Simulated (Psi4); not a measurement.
# SiH2Cl2 (dichlorosilane (DCS)) at PBE/6-311+G(d,p)

What is the vertical singlet–triplet gap of SiH2Cl2 (dichlorosilane (DCS)) at PBE/6-311+G**? 

The calculation is run with Psi4 1.11.

1 further run of the same task is left out (set aside as unsound or not needed).

**Experimental background.**

From NIST CCCBDB, for the gas: dipole moment 1.13 D.

The runs below are set against these values where they give the same quantity.

## (1) The system as given

SiH2Cl2 has 5 atoms, charge 0, and is taken as a singlet. As SMILES, `Cl[SiH2]Cl`. The shape is that of a PBE0-D4/def2-TZVP optimisation.

Bond lengths: Cl1–Si2 2.040 Å, Si2–Cl3 2.040 Å, Si2–H4 1.476 Å, Si2–H5 1.476 Å. Angles: Cl1–Si2–Cl3 110.1°, Cl1–Si2–H4 108.5°, Cl1–Si2–H5 108.5°, Cl3–Si2–H4 108.5°, Cl3–Si2–H5 108.5°, H4–Si2–H5 112.7°.

## (2) Energy and gradient at PBE/6-311+G(d,p)

cl2h2si.in

```
memory 1.6 GB

molecule system {
  Cl    -1.036100    -0.393400     1.609300
  Si     0.136800    -0.071700    -0.028900
  Cl    -0.799200     1.196800    -1.324000
  H      0.352000    -1.362200    -0.711200
  H      1.396500     0.556600     0.413400
  symmetry c1
  no_reorient
  no_com
}

set basis 6-311+G**
set puream true
set e_convergence 1e-09
set d_convergence 1e-08
set scf_type pk
set dft_radial_points 99
set dft_spherical_points 590

e, wfn = gradient("pbe", return_wfn=True)
oeprop(wfn, "LOWDIN_CHARGES", "MAYER_INDICES", "DIPOLE", title="PBE")
```

Launch:

```sh
$ psi4 -n 1 cl2h2si.in cl2h2si.out
```

cl2h2si.out:

```text
[...]
  Running in c1 symmetry.
[...]
  Nuclear repulsion =  191.963420987880852
[...]
  Multiplicity = 1
[...]
  Nalpha       = 25
  Nbeta        = 25
[...]
    Number of basis functions: 102
[...]
   @RKS iter   1: -1210.59589196030765   -2.66572e-02   4.68806e-03 ADIIS/DIIS
[...]
   @RKS iter  10: -1210.68104674621145   -4.54747e-13   2.52679e-09 DIIS
[...]
    Orbital Energies [Eh]
    ---------------------
    Doubly Occupied:
       1A   -100.702735     2A   -100.702730     3A    -65.470351
       4A     -9.197190     5A     -9.197180     6A     -7.021316
       7A     -7.021309     8A     -7.014022     9A     -7.014014
      10A     -7.013552    11A     -7.013545    12A     -5.124855
      13A     -3.537669    14A     -3.535408    15A     -3.532148
      16A     -0.789433    17A     -0.765127    18A     -0.510239
      19A     -0.386703    20A     -0.380079    21A     -0.376741
      22A     -0.313228    23A     -0.306945    24A     -0.298634
      25A     -0.287997
[...]
  @RKS Final Energy: -1210.68104674621145
   => Energetics <=
    Nuclear Repulsion Energy =            191.9634209878808520
    One-Electron Energy =               -2055.3328353157044148
    Two-Electron Energy =                 730.3298164806208206
    DFT Exchange-Correlation Energy =     -77.6414488990087506
    Empirical Dispersion Energy =           0.0000000000000000
    VV10 Nonlocal Energy =                  0.0000000000000000
    Total Energy =                      -1210.6810467462114502
[...]
  -Total Gradient:
     Atom            X                  Y                   Z
    ------   -----------------  -----------------  -----------------
       1        0.005500660823     0.002027016264    -0.008569018121
       2       -0.005540432626     0.002502107468     0.000882792085
       3        0.004264096307    -0.006428256773     0.007005070062
       4       -0.000431322598     0.004044932508     0.002154008222
       5       -0.003798163487    -0.002143485148    -0.001472007273
[...]
 Multipole Moments:
 ------------------------------------------------------------------------------------
     Multipole            Electronic (a.u.)      Nuclear  (a.u.)        Total (a.u.)
 ------------------------------------------------------------------------------------
 L = 1.  Multiply by 2.5417464519 to convert [e a0] to [Debye]
 Dipole X            :         52.5566628          -52.0362545            0.5204083
 Dipole Y            :        -22.6237999           22.3902310           -0.2335689
 Dipole Z            :         -7.9227641            7.8380171           -0.0847470
 Magnitude           :                                                    0.5766812
[...]
```

Run time: 16 s. Hardware: 1 thread of Intel Xeon Platinum 8375C at 2.90GHz (Ice Lake), shared host; peak memory 0.72 GiB.

## (3) The triplet

cl2h2si.xyz

```xyz
5
Cl2H2Si
Cl    -1.036100    -0.393400     1.609300
Si     0.136800    -0.071700    -0.028900
Cl    -0.799200     1.196800    -1.324000
H      0.352000    -1.362200    -0.711200
H      1.396500     0.556600     0.413400
```

calc.py

```python
import psi4

psi4.set_memory(1600000000)
psi4.set_num_threads(1)
psi4.core.set_output_file('output.dat', False)

with open('cl2h2si.xyz') as f:
    atoms = ''.join(f.readlines()[2:])
geom = psi4.geometry('0 3\n' + atoms + 'symmetry c1')

psi4.set_options({
    'basis': '6-311+G**',
    'reference': 'uks',
    'puream': True,
    'e_convergence': 1e-09,
    'd_convergence': 1e-08,
    'scf_type': 'pk',
    'dft_radial_points': 99,
    'dft_spherical_points': 590,
    'maxiter': 100,
})

result, w = psi4.gradient("pbe", return_wfn=True)
psi4.oeprop(w, "DIPOLE", "QUADRUPOLE", "MAYER_INDICES")
print('gradient / Eh bohr^-1')
print(result.np.round(6))
print(f'energy = {w.energy():.10f} Eh')
for k, v in sorted(psi4.core.scalar_variables().items()):
    print(f'{k:45s} {v:18.10f}')
```

Launch:

```sh
$ python calc.py
```

output.dat:

```text
[...]
  Running in c1 symmetry.
[...]
  Nuclear repulsion =  191.963420987880852
[...]
  Multiplicity = 3
[...]
  Nalpha       = 26
  Nbeta        = 24
[...]
    Number of basis functions: 102
[...]
   @UKS iter   1: -1210.30677381097280    2.62461e-01   5.07794e-03 ADIIS/DIIS
[...]
   @UKS iter  20: -1210.44245627497344   -1.13687e-12   3.27017e-09 DIIS
[...]
   @S^2 Observed:                2.001497016E+00
[...]
    Orbital Energies [Eh]
    ---------------------
    Alpha Occupied:
       1A   -100.731909     2A   -100.731860     3A    -65.455161
       4A     -9.225949     5A     -9.225923     6A     -7.048665
       7A     -7.048651     8A     -7.047394     9A     -7.047339
      10A     -7.040860    11A     -7.040836    12A     -5.114127
      13A     -3.527674    14A     -3.523521    15A     -3.522219
      16A     -0.815437    17A     -0.793843    18A     -0.536942
      19A     -0.413625    20A     -0.405830    21A     -0.403941
      22A     -0.347018    23A     -0.338270    24A     -0.330252
      25A     -0.320747    26A     -0.067853
    Alpha Virtual:
[...]
  @UKS Final Energy: -1210.44245627497344
   => Energetics <=
    Nuclear Repulsion Energy =            191.9634209878808520
    One-Electron Energy =               -2054.3210234812772796
    Two-Electron Energy =                 729.4818583988038654
    DFT Exchange-Correlation Energy =     -77.5667121803809891
    Empirical Dispersion Energy =           0.0000000000000000
    VV10 Nonlocal Energy =                  0.0000000000000000
    Total Energy =                      -1210.4424562749734378
[...]
  -Total Gradient:
     Atom            X                  Y                   Z
    ------   -----------------  -----------------  -----------------
       1        0.021725690587     0.023723450809    -0.060650747470
       2       -0.008581975056     0.003522632186     0.001946689871
       3        0.011896012631    -0.038427330085     0.054522860205
       4       -0.008633152556     0.012734067714     0.006277027952
       5       -0.016412241111    -0.001550282220    -0.002094899180
[...]
 Multipole Moments:
 ------------------------------------------------------------------------------------
     Multipole            Electronic (a.u.)      Nuclear  (a.u.)        Total (a.u.)
 ------------------------------------------------------------------------------------
 L = 1.  Multiply by 2.5417464519 to convert [e a0] to [Debye]
 Dipole X            :         -3.2236846            3.3608640            0.1371794
 Dipole Y            :          1.4467834           -1.5089095           -0.0621262
 Dipole Z            :          0.5253530           -0.5468273           -0.0214743
 Magnitude           :                                                    0.1521151
 L = 2.  Multiply by 1.3450342976 to convert [e a0^2] to [Debye ang]
 Quadrupole XX       :        -90.6541382           58.3587531          -32.2953851
 Quadrupole XY       :         10.6749237           -9.5477863            1.1271374
[...]
```

Standard output:

```text
gradient / Eh bohr^-1
[[ 0.021726  0.023723 -0.060651]
 [-0.008582  0.003523  0.001947]
 [ 0.011896 -0.038427  0.054523]
 [-0.008633  0.012734  0.006277]
 [-0.016412 -0.00155  -0.002095]]
energy = -1210.4424562750 Eh
CURRENT ENERGY                                  -1210.4424562750
CURRENT REFERENCE ENERGY                        -1210.4424562750
DD SOLVATION ENERGY                                 0.0000000000
DFT FUNCTIONAL TOTAL ENERGY                     -1210.4424562750
DFT TOTAL ENERGY                                -1210.4424562750
DFT VV10 ENERGY                                     0.0000000000
DFT XC ENERGY                                     -77.5667121804
GRID ELECTRONS ALPHA                               25.9999998013
GRID ELECTRONS BETA                                23.9999996401
GRID ELECTRONS TOTAL                               49.9999994414
NUCLEAR REPULSION ENERGY                          191.9634209879
ONE-ELECTRON ENERGY                             -2054.3210234813
PCM POLARIZATION ENERGY                             0.0000000000
PE ENERGY                                           0.0000000000
SCF ITERATION ENERGY                            -1210.4424562750
SCF ITERATIONS                                     20.0000000000
SCF TOTAL ENERGY                                -1210.4424562750
TWO-ELECTRON ENERGY                               729.4818583988
XC GRID RADIAL POINTS                              99.0000000000
XC GRID SPHERICAL POINTS                          590.0000000000
XC GRID TOTAL POINTS                           281763.0000000000
```

Wall time 33 s (1 thread of Intel Xeon Platinum 8375C at 2.90GHz (Ice Lake), shared host); peak memory 0.73 GiB.

## (4) Results

Level: PBE/6-311+G**.

```
                                        quantity           value
                           singlet: total energy  -1210.68105 Eh
                          singlet: dipole moment          1.47 D
                            singlet: HOMO energy        -7.84 eV
                            singlet: LUMO energy        -1.21 eV
                          singlet: HOMO–LUMO gap         6.63 eV
               singlet: largest force on an atom      0.536 eV/Å
                           triplet: total energy  -1210.44246 Eh
                          triplet: dipole moment          0.39 D
     triplet: HOMO energy (highest over α and β)        -1.85 eV
                                   triplet: ⟨S²⟩           2.001
               triplet: largest force on an atom      3.530 eV/Å
vertical energy of the triplet above the singlet        6.492 eV
```

**Reading.** At this shape the triplet lies 6.49 eV (150 kcal/mol) above the singlet. The largest force (singlet) is 0.54 eV/Å: the shape isn't a stationary point for this species at this level. At PBE/6-311+G**: Experiment gives 1.13 D for the dipole moment (NIST CCCBDB), so the computed value is 0.34 D (30 %) too high.
